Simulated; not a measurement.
A calculation on wurtzite AlN returned lattice constant a 3.109 Å, lattice parameter c 4.978 Å, cohesive energy 5.99 eV/atom.

For reference: lattice constant a 3.111 Å (measured, low temperature, extrapolated to low temperature; as tabulated in arXiv:1206.3780); lattice parameter c 4.979 Å (measured, low temperature, extrapolated to low temperature; as tabulated in arXiv:1206.3780); cohesive energy 5.85 ± 0.03 eV/atom (worked out here from tabulated enthalpies at 298 K, copied from a table, unchecked, brought to a static lattice with a Debye model, atoms in their spin–orbit ground levels; inputs from the CRC Handbook).

**Question.** Which level of theory produced these numbers?
A) PBE-D3(BJ)
B) revPBE
C) PBEsol-D3(BJ)
D) PBE0

**Answer.** A, PBE-D3(BJ)

The others give: PBE0 3.105 Å, 4.968 Å, 5.67 eV/atom; revPBE 3.145 Å, 5.042 Å, 5.37 eV/atom; PBEsol-D3(BJ) 3.097 Å, 4.950 Å, 6.32 eV/atom.

Unless a cell is named, each level is at its own relaxed cell (PBE-D3(BJ) 10.42, PBE0 10.37, PBEsol-D3(BJ) 10.28, revPBE 10.79 Å³/atom).

The program's density-functional and Hartree–Fock values are scalar-relativistic unless marked +SOC, with PAW data made under PBE.
